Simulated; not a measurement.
# BF (singlet): correlated methods under varied settings at distance B1–F2 = 2.335 Å

What do other methods and options give for BF (singlet) at this geometry, and how long do they take?

Method: the settings change from run to run; program: unnamed code, Gaussian basis.

32 further runs of the same task are left out: 12 for a known fault of the program, 18 that didn't finish, 2 set aside as unsound or not needed. Runs told in other sessions of the task aren't counted.

## Step 1: The system

The geometry derives from a PBE0/def2-TZVP stationary point (not a proven minimum). One bond is set to the value named and the two fragments are kept rigid.

2 atoms, charge 0, spin multiplicity 1.

Atoms are counted from 1 here; the program's logs count them from 0.

No contacts short enough for the rule that draws bonds.

As a file:

```xyz
2

B     0.00000    0.00000    0.00000
F     0.00000    0.00000    2.33500
```

## Step 2: CCSDT(Q)/6-31G

in.yaml reads:

```yaml
crystal:
  periodic: [false, false, false]
  atoms:
    - {symbol: B, position_ang: [0.000000, 0.000000, 0.000000]}
    - {symbol: F, position_ang: [0.000000, 0.000000, 2.335000]}
basis:
  gaussian: {orbitals: 6-31G}
magnetization: {spin_polarized: false}
hamiltonian: {xc: {name: PBE0}}
correlation: {method: ccsdt_q, electrons: valence}
```

Command:

```console
> dft run in.yaml --threads 1 --pin off --events-out ev --progress --plain --max-ram 2393MiB
```

What it wrote, cut to the lines that bear on the results:

```text
Functional definition: PBE0
  name "PBE0"
  cite "Adamo & Barone, J. Chem. Phys. 110, 6158 (1999) doi:10.1063/1.478522"
  cite "Perdew, Burke & Ernzerhof, Phys. Rev. Lett. 77, 3865 (1996) doi:10.1103/PhysRevLett.77.3865"
  parent pbe
[...]
331 factors; integrals over basis functions are off by at most 4.6e-8 eV
[...]
mean field -3382.91787577 eV, -124.3199389104 hartree, gradient 1.6e-6 eV, S^2 0.000000; 2 other end points of the search recorded, 0 dependent functions left out
2 core orbitals not correlated: weight in the atoms' cores, before any rotation towards them, 1.000 or more for the frozen orbitals, at most 0.000 for the correlated occupied ones
reference -3370.43568509 eV, -123.8612268636 hartree; 5, 5 occupied and 11, 11 virtual orbitals, 331 factors
second order -6.02851273 eV of doubles, -0.57057305 eV of singles
cycle   1  -4.58117026 eV  change     1.9e0 eV  update   3.4e-1
[...]
cycle  23  -6.28495041 eV  change    8.4e-7 eV  update   6.8e-7
perturbative correction -0.10904945 eV, -0.0040074934 hartree
Total energy: -3376.82968495 eV, -124.0962020244 hartree
```

It took 1.3 s on 1 thread of Arm Neoverse V1, shared host.

From the report: correlation -6.3940 eV; T1 0.010; largest double amplitude 0.18. The orbitals are Kohn-Sham ones, so correlation energy and T1 don't compare with those on Hartree-Fock orbitals.

## Step 3: NEVPT2(2,5)/6-31G

in.yaml reads:

```yaml
crystal:
  periodic: [false, false, false]
  atoms:
    - {symbol: B, position_ang: [0.000000, 0.000000, 0.000000]}
    - {symbol: F, position_ang: [0.000000, 0.000000, 2.335000]}
basis:
  gaussian: {orbitals: 6-31G}
correlation: {method: sc_nevpt2, electrons: outside_noble_gas, active_space: {window: {electrons: 2, orbitals: 5}, states: [{multiplicity: 1, weights: [1, 1, 1, 0.5]}]}}
scf: {lower_state_search: full}
output: {forces: true}
```

Same command.

What it wrote, cut to the lines that bear on the results:

```text
Functional definition: HF
  name "HF"
  cite "Fock, Z. Phys. 61, 126 (1930) doi:10.1007/BF01340294"
  parent pbe
[...]
331 factors; integrals over basis functions are off by at most 4.6e-8 eV
[...]
mean field -3371.04875940 eV, -123.8837569290 hartree, gradient 1.8e-6 eV, S^2 0.000000; 1 other end points of the search recorded, 0 dependent functions left out; unrestricted orbitals would lower it
reference -3371.04875940 eV, -123.8837569290 hartree; 7, 7 occupied and 11, 11 virtual orbitals, 331 factors
state -3372.25458038 eV, -123.9280700328 hartree
state -3370.57995084 eV, -123.8665285324 hartree
state -3370.57995084 eV, -123.8665285324 hartree
state -3365.87301796 eV, -123.6935519394 hartree
state -3372.25458038 eV, -123.9280700328 hartree; corrected -3375.62135477 eV, -124.0517967095 hartree
state -3370.57995084 eV, -123.8665285324 hartree; corrected -3373.47933375 eV, -123.9730788888 hartree
state -3370.57995084 eV, -123.8665285324 hartree; corrected -3373.47933375 eV, -123.9730788888 hartree
state -3365.87301796 eV, -123.6935519394 hartree; corrected -3370.31479485 eV, -123.8567842292 hartree
[...]
Total energy: -3373.63926277 eV, -123.9789561719 hartree
Atom 0 at     0.000000     0.000000     0.000000 Å, force    -0.000000     0.000000     0.054490 eV/Å
Atom 1 at     0.000000     0.000000     2.335000 Å, force     0.000000    -0.000000    -0.054490 eV/Å
Dipole moment:     0.000000     0.000000    -0.341986 e Å
```

Run time: 0.42 s. Hardware: 1 thread of Arm Neoverse V1, shared host.

From the report: 11 determinants; active occupations (of the averaged states) 1.20, 0.29, 0.29, 0.22, 0.01.

## Step 4: MP2 on RHF/aug-cc-pVDZ

in.yaml reads:

```yaml
crystal:
  periodic: [false, false, false]
  atoms:
    - {symbol: B, position_ang: [0.000000, 0.000000, 0.000000]}
    - {symbol: F, position_ang: [0.000000, 0.000000, 2.335000]}
basis:
  gaussian: {orbitals: aug-cc-pVDZ}
magnetization: {spin_polarized: false}
correlation: {method: mp2, electrons: valence}
scf: {lower_state_search: off}
output: {forces: true}
```

The command is unchanged.

What it wrote, cut to the lines that bear on the results:

```text
Functional definition: HF
  name "HF"
  cite "Fock, Z. Phys. 61, 126 (1930) doi:10.1007/BF01340294"
  parent pbe
[...]
439 factors; integrals over basis functions are off by at most 9.9e-4 eV
[...]
mean field -3372.23968945 eV, -123.9275228010 hartree, gradient 2.5e-6 eV, S^2 0.000000; 0 other end points of the search recorded, 0 dependent functions left out; unrestricted orbitals would lower it
2 core orbitals not correlated: weight in the atoms' cores, before any rotation towards them, 1.000 or more for the frozen orbitals, at most 0.000 for the correlated occupied ones
reference -3372.23968945 eV, -123.9275228010 hartree; 5, 5 occupied and 39, 39 virtual orbitals, 439 factors
second order -7.80827935 eV of doubles, -0.00000000 eV of singles
[...]
Total energy: -3380.04796880 eV, -124.2144717745 hartree
Atom 0 at     0.000000     0.000000     0.000000 Å, force     0.000000    -0.000000     3.839079 eV/Å
Atom 1 at     0.000000     0.000000     2.335000 Å, force    -0.000000     0.000000    -3.839079 eV/Å
Dipole moment:    -0.000000    -0.000000    -1.149576 e Å
Checks for a lower state left out: starts, cluster_reference, orbital_swaps, neighbouring_geometries, increment
```

Wall time 0.36 s (1 thread of Arm Neoverse V1, shared host).

## Step 5: CASSCF(2,6)/def2-mTZVP

in.yaml reads:

```yaml
crystal:
  periodic: [false, false, false]
  atoms:
    - {symbol: B, position_ang: [0.000000, 0.000000, 0.000000]}
    - {symbol: F, position_ang: [0.000000, 0.000000, 2.335000]}
basis:
  gaussian: {orbitals: def2-mTZVP}
correlation: {active_space: {window: {electrons: 2, orbitals: 6}}}
accuracy: high
output: {forces: true}
```

The command is unchanged.

What it wrote, cut to the lines that bear on the results:

```text
Functional definition: HF
  name "HF"
  cite "Fock, Z. Phys. 61, 126 (1930) doi:10.1007/BF01340294"
  parent pbe
[...]
628 factors; integrals over basis functions are off by at most 3.9e-9 eV
[...]
mean field -3372.89817747 eV, -123.9517217895 hartree, gradient 5.3e-8 eV, S^2 0.000000; 1 other end points of the search recorded, 0 dependent functions left out
reference -3372.89817747 eV, -123.9517217895 hartree; 7, 7 occupied and 31, 31 virtual orbitals, 628 factors
state -3374.05308253 eV, -123.9941637675 hartree
[...]
Total energy: -3374.05308253 eV, -123.9941637675 hartree
Atom 0 at     0.000000     0.000000     0.000000 Å, force    -0.000000    -0.000000     3.271367 eV/Å
Atom 1 at     0.000000     0.000000     2.335000 Å, force     0.000000     0.000000    -3.271367 eV/Å
Dipole moment:    -0.000000     0.000000    -0.841838 e Å
```

Run time: 2.5 s. Hardware: 1 thread of Arm Neoverse V1, shared host.

From the report: 36 determinants; active occupations 1.88, 0.12, 0.00, 0.00, 0.00, 0.00.

## Step 6: NEVPT4(SD)(2,9)/6-31G

in.yaml reads:

```yaml
crystal:
  periodic: [false, false, false]
  atoms:
    - {symbol: B, position_ang: [0.000000, 0.000000, 0.000000]}
    - {symbol: F, position_ang: [0.000000, 0.000000, 2.335000]}
basis:
  gaussian: {orbitals: 6-31G}
correlation: {method: fic_nevpt4_sd, electrons: valence, active_space: {window: {electrons: 2, orbitals: 9}}}
accuracy: high
scf: {lower_state_search: light}
```

Launched as before.

What it wrote, cut to the lines that bear on the results:

```text
Functional definition: HF
  name "HF"
  cite "Fock, Z. Phys. 61, 126 (1930) doi:10.1007/BF01340294"
  parent pbe
[...]
341 factors; integrals over basis functions are off by at most 5.2e-9 eV
[...]
mean field -3371.04875939 eV, -123.8837569287 hartree, gradient 3.1e-8 eV, S^2 0.000000; 1 other end points of the search recorded, 0 dependent functions left out; unrestricted orbitals would lower it
reference -3371.04875939 eV, -123.8837569287 hartree; 7, 7 occupied and 11, 11 virtual orbitals, 341 factors
state -3372.34846986 eV, -123.9315204074 hartree
state -3372.34846986 eV, -123.9315204074 hartree; corrected -3376.23750999 eV, -124.0744399961 hartree
state -3372.34840975 eV, -123.9315181984 hartree
state -3372.34840975 eV, -123.9315181984 hartree; corrected -3376.24875184 eV, -124.0748531265 hartree
state -3372.34840975 eV, -123.9315181984 hartree; corrected -3376.24875184 eV, -124.0748531265 hartree
WARN: 6 active orbitals are nearly empty or full. The corrections depend on them more than the energy does, and are more stable in an active space without them
WARN: the results are in doubt because another end's mean lies 0.000 eV lower, and its corrected mean 0.011 eV higher
Total energy: -3376.24875184 eV, -124.0748531265 hartree
In doubt: another end's mean lies 0.000 eV lower, and its corrected mean 0.011 eV higher
```

Run time: 4.5 s. Hardware: 1 thread of Arm Neoverse V1, shared host; peak memory 0.33 GiB.

From the report: 33 determinants; active occupations 1.81, 0.18, 0.00, 0.00, 0.00, 0.00, 0.00, 0.00, 0.00. The program marks this result as in doubt; its last lines say why.

## Step 7: CCSDT(Q)/B on UHF/6-31G

in.yaml reads:

```yaml
crystal:
  periodic: [false, false, false]
  atoms:
    - {symbol: B, position_ang: [0.000000, 0.000000, 0.000000]}
    - {symbol: F, position_ang: [0.000000, 0.000000, 2.335000]}
basis:
  gaussian: {orbitals: 6-31G}
magnetization: {spin_polarized: true, initial_magnetization: 0}
correlation: {method: ccsdt_q_b, electrons: all}
```

Launched as before.

What it wrote, cut to the lines that bear on the results:

```text
Functional definition: HF
  name "HF"
  cite "Fock, Z. Phys. 61, 126 (1930) doi:10.1007/BF01340294"
  parent pbe
[...]
331 factors; integrals over basis functions are off by at most 4.6e-8 eV
[...]
mean field -3371.47184640 eV, -123.8993050896 hartree, gradient 1.1e-6 eV, S^2 0.672607; 22 other end points of the search recorded, 0 dependent functions left out
determinant -3371.47184640 eV, -123.8993050896 hartree, with singles and doubles -3376.48702289 eV, -124.0836094259 hartree
determinant -3371.04875940 eV, -123.8837569290 hartree, with singles and doubles -3376.60453774 eV, -124.0879280173 hartree
determinant -3370.88008333 eV, -123.8775581979 hartree, with singles and doubles -3374.18981178 eV, -123.9991884750 hartree
determinant -3370.77281287 eV, -123.8736160810 hartree, with singles and doubles -3374.36427334 eV, -124.0055998188 hartree
determinant -3370.72746118 eV, -123.8719494371 hartree, with singles and doubles -3374.26740262 eV, -124.0020398856 hartree
determinant -3370.30236462 eV, -123.8563274268 hartree, with singles and doubles -3375.94852988 eV, -124.0638201728 hartree
determinant -3370.08382142 eV, -123.8482961124 hartree, with singles and doubles -3373.64033543 eV, -123.9789955916 hartree
determinant -3371.47184640 eV, -123.8993050896 hartree, with singles and doubles -3376.64934325 eV, -124.0895745892 hartree
determinant -3371.04875940 eV, -123.8837569290 hartree, with singles and doubles -3376.60019012 eV, -124.0877682451 hartree
reference -3371.47184640 eV, -123.8993050896 hartree; 7, 7 occupied and 11, 11 virtual orbitals, 331 factors
second order -3.61725798 eV of doubles, -0.00000000 eV of singles
cycle   1  -3.93585194 eV  change   -3.2e-1 eV  update   1.1e-1
[...]
cycle  32  -5.40531927 eV  change   -5.3e-7 eV  update   4.2e-7
perturbative correction -0.06448546 eV, -0.0023697970 hartree
Total energy: -3376.94165114 eV, -124.1003167060 hartree
```

Run time: 8.5 s. Hardware: 1 thread of Arm Neoverse V1, shared host.

From the report: ⟨S²⟩ of the determinant 0.673 (pure singlet: 0.00); correlation -5.4698 eV; T1 0.118; largest double amplitude 0.26. The determinant of CCSDT(Q)/B (⟨S²⟩ 0.67) is far from a pure spin state, so its energy mixes those of several spin states; high orders of coupled cluster remove much of that, low ones don't.

## Step 8: The runs in one table

Where basis and cores are those of an earlier FCI/6-31G run (-3376.8322 eV), and the records show the same count of frozen orbitals and kind of state, the miss against it is given; a blank cell means that this couldn't be shown. † marks a result that the program doubts.

```csv
level,correlated,functions,energy (eV),from FCI (meV),time
CCSDT(Q)/6-31G (on PBE0 orbitals),valence,18,-3376.8297,2.5,1.3 s
"NEVPT2(2,5)/6-31G (mean of several states)",outside noble gas,18,-3373.6393,,0.42 s
MP2 on RHF/aug-cc-pVDZ,valence,46,-3380.0480,,0.36 s
"CASSCF(2,6)/def2-mTZVP",,38,-3374.0531,,2.5 s
"NEVPT4(SD)(2,9)/6-31G †",valence,18,-3376.2488,,4.5 s
CCSDT(Q)/B on UHF/6-31G,all,18,-3376.9417,,8.5 s
```

## Step 9: Outcome

| quantity | value |
| --- | --- |
| runs | 6 |
| quickest | MP2 on RHF/aug-cc-pVDZ, 0.36 s |
| slowest | CCSDT(Q)/B on UHF/6-31G, 8.5 s |

What this shows: Total energies in different bases, with other cores or another treatment of relativity can't be set against each other. CCSDT(Q)/B on UHF/6-31G took 24 times as long as MP2 on RHF/aug-cc-pVDZ; the jobs differ in more than the method. Cores frozen from Kohn-Sham orbitals shift the total energy.
